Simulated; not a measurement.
A short materials screen. At an interface, nitrogen moves towards the element that binds it most strongly. Formation energy per nitrogen atom ranks the binary nitrides, and the reference for it cancels in every difference.

The yardstick is β-Si3N4. Reaction per N atom: the row's nitride plus the reference's other element gives the reference nitride plus the row's element.

Computed with a plane-wave PAW program, with an older set of its potentials. ΔH_f: r²SCAN, 0 K, against the elements in the same set-up, no fitted corrections; the partner's electronegativity: pymatgen's element table.

Whether these are the forms stable at ambient conditions was not checked: Ta3N5 (Cmcm, oS32). No claim is made that these are known or stable phases: TaN (P-62m, hP6). Spin–orbit coupling is left out unless named. No other phase of the formula is at hand at the same level beside TaN (P-62m, hP6), Ta3N5 (Cmcm, oS32). ΔH_f counts from the lowest computed solid of each element, oxygen or nitrogen as a molecular crystal: Al (Fm-3m), Hf (P6_3/mmc), N (Pa-3), Si (Fd-3m), Ta (Im-3m), Ti (P6/mmm), Y (P6_3/mmc).

| crystal | ΔH_f (eV/atom) | atoms per N | electronegativity of the partner (Pauling) | measured ΔH_f (eV/atom) |
|---|---|---|---|---|
| YN (rock salt) | −1.970 | 2.000 | 1.22 | −1.55 |
| TiN (rock salt) | −1.930 | 2.000 | 1.54 | – |
| TaN (P-62m, hP6) | −1.354 | 2.000 | 1.50 | – |
| HfN (rock salt) | −1.868 | 2.000 | 1.30 | −1.94 |
| Ta3N5 (Cmcm, oS32) | −1.270 | 1.600 | 1.50 | – |
| AlN (wurtzite) | −1.622 | 2.000 | 1.61 | – |
| β-Si3N4, reference | −1.271 | 1.750 | 1.90 | – |

The figures follow from the printed values by these rules: energy per N = ΔH_f × atoms per N; reaction energy = reference − row (positive: the row is not reduced).

Task: Work out energy per N and reaction energy for AlN.

Result: 
1. energy per N: −1.622 × 2.000 = −3.244 eV
2. reaction energy: (−2.224) − (−3.244) = 1.02 eV

Task: Which order results for reaction energy (most stable first)?

Result: The same steps for every row:

| crystal | energy per N (eV) | reaction energy (eV) |
|---|---|---|
| YN (rock salt) | −3.940 | 1.72 |
| TiN (rock salt) | −3.860 | 1.64 |
| TaN (P-62m, hP6) | −2.708 | 0.48 |
| HfN (rock salt) | −3.736 | 1.51 |
| Ta3N5 (Cmcm, oS32) | −2.032 | −0.19 |
| AlN (wurtzite) | −3.244 | 1.02 |
| β-Si3N4, reference | −2.224 | 0.00 |

In order of reaction energy, most stable first: YN (1.72 ± 0.084) ≈ TiN (1.64 ± 0.084), HfN (1.51 ± 0.084), AlN (1.02 ± 0.084), TaN (P-62m, hP6) (0.48 ± 0.084), β-Si3N4 (0.00 ± 0.074), Ta3N5 (Cmcm, oS32) (−0.19 ± 0.069). The ± follows from allowances picked for this note (ΔH_f 0.04 eV/atom, 0.025 eV on the figure itself), carried to first order and added in quadrature, each row's own inputs moving alone; ≈ joins neighbours closer than their two ± added in quadrature. 5 of the 6 others clearly beat the reference on this figure.

Task: How does energy per N go with the partner's electronegativity in this set, and what is the usual reason?

Result: The usual expectation is that energy per N rises with the partner's electronegativity (electropositive partners give up charge most readily and bind nitrogen hardest). These rows show that weakly (rank correlation 0.47 over 7 rows); without Ta3N5 (Cmcm, oS32) it is 0.71.

Not reduced by the reference's element: YN, TiN, TaN (P-62m, hP6), HfN, AlN (the elements of such rows can in turn scavenge nitrogen from β-Si3N4). Reduced: Ta3N5 (Cmcm, oS32).

ΔH_f, computed minus measured: YN −0.42 eV/atom, HfN +0.07 eV/atom. The miss passes 2.5 times the allowance (10 % at least for gaps, and where none is set) for YN; the cause may lie in the method, in the phase or state computed, or in the measured entry.

Lower nitrides of the row's element, ternary and intermetallic products and entropy are ignored and can undo a positive result. Uncorrected formation energies carry the functional's error for the molecule, which cancels in the reaction energy. Phases over 50 meV/atom above the lowest one at hand were not drawn (by r²SCAN where it compared them, else by the largest value; a layered or molecular lowest phase counts only with a dispersion term); other phases could lie lower still. The rows are a sample and no shortlist: familiar crystals first, some related and some not, whatever their agreement with measurement; tables with many equal figures were not kept. Limits of the draw: ΔH_f under −0.1 eV/atom; for ΔH_f, runs without a dispersion term, no Mn, and elements whose lowest cell is their usual one, save Ti (here the ω phase, P6/mmm; the metal is hcp at ambient conditions). As a rule kept out of such tables: 4f compounds, open-shell compounds run without a Hubbard term, cells found unstable in the tests at hand, cells close to a higher symmetry, and runs set to a pressure or over 12 % in volume from the crystal's fullest run. A dash marks a value that is not given here.

A measured value of the kinds listed is shown where the reference table holds a checked lead value of that kind for the structure, not marked there as doubtful, approximate or recalled, whatever its agreement with ours; values from the Materials Project, the COD, web pages and sources after 2024 are not used, and direct gaps only where our runs find the gap direct. Measured values: YN ΔH_f (room temperature; 298 K), HfN ΔH_f (room temperature; 298 K), as given in Friedrich et al. 2024, arXiv:2310.18187. Differences from them hold thermal and zero-point effects unless the basis says static lattice.
